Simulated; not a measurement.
AlCo: computed property card

AlCo:
```yaml
crystal:
  lattice:
    - [2.82239, 0.00000, 0.00000]
    - [0.00000, 2.82239, 0.00000]
    - [0.00000, 0.00000, 2.82239]
  atoms:
    - { symbol: Co, position: [0.00000, 0.00000, 0.00000] }
    - { symbol: Al, position: [0.50000, 0.50000, 0.50000] }
```

Space group Pm-3m (No. 221), CsCl type; conventional cell a = 2.8224 Å, b = 2.8224 Å, c = 2.8224 Å, α = 90.00°, β = 90.00°, γ = 90.00°.

Method: the unnamed program at the PBEsol level (PAW). Geometry: relaxed at this level of theory. Other levels are named where they apply.

### Cell and energy

- Volume per atom: 11.24 Å³
- Density: 6.35 g/cm³
- Formation energy from the elements (no fitted shifts): -0.62 eV/atom

### Electronic structure

- Electronic character: metallic (no gap)
- Density of states at the Fermi level: 0.32 states/eV per atom (mean over ±0.08 eV)

### Magnetism

Magnetic order: non-magnetic (starting moments vanished)

### Mechanics

- Bulk modulus (Birch–Murnaghan fit): 193 GPa
- Pressure derivative B′: 4.3
- Elastic constants (relaxed ions, GPa): C11 = 304, C12 = 138, C44 = 153
- Mechanical stability: stable (all eigenvalues of C positive)
- Hill bulk and shear moduli: 193 and 120 GPa
- Young's modulus: 298 GPa
- Poisson's ratio: 0.24
- Debye temperature from the elastic constants: 640 K

### Phonons

* **Highest zone-centre frequency**: 340 cm⁻¹
* **Zone-centre stability**: no imaginary mode at Γ

Measured values beside these (the calculation is for a static lattice, so differences also hold thermal and zero-point effects unless the basis says static lattice):

| quantity | measured | PBEsol | basis and source |
|---|---|---|---|
| a (Å) | 2.861 | 2.822 | room temperature; as given in arXiv:1910.09660 |
| B₀ (GPa) | 162 | 193 | room temperature; as given in arXiv:1910.09660 |
| ΔH_f (eV/atom) | -0.54 | -0.62 | room temperature; 298 K; as given in Amanda Wang, Ryan Kingsbury, Matthew McDermott et al., Scientific Reports (2021), doi:10.1038/s41598-021-94550-5 |

The cell was relaxed with PBEsol under the symmetry of its start. The workflow began spin-polarised and lost its moments. As this level gives no gap, shear constants depend on the k-mesh and smearing (Fermi–Dirac, 0.1 eV here). As this level gives no gap, phonon frequencies hold no LO–TO term and depend on the k-mesh and smearing (Fermi–Dirac, 0.1 eV here). The references are the lowest solids computed at this level, not always the standard phases.

Potentials: the earlier of the program's two PAW sets. The files were generated under PBE; for other functionals the program regenerates the frozen cores, and for LDA and PBEsol the local potential too.
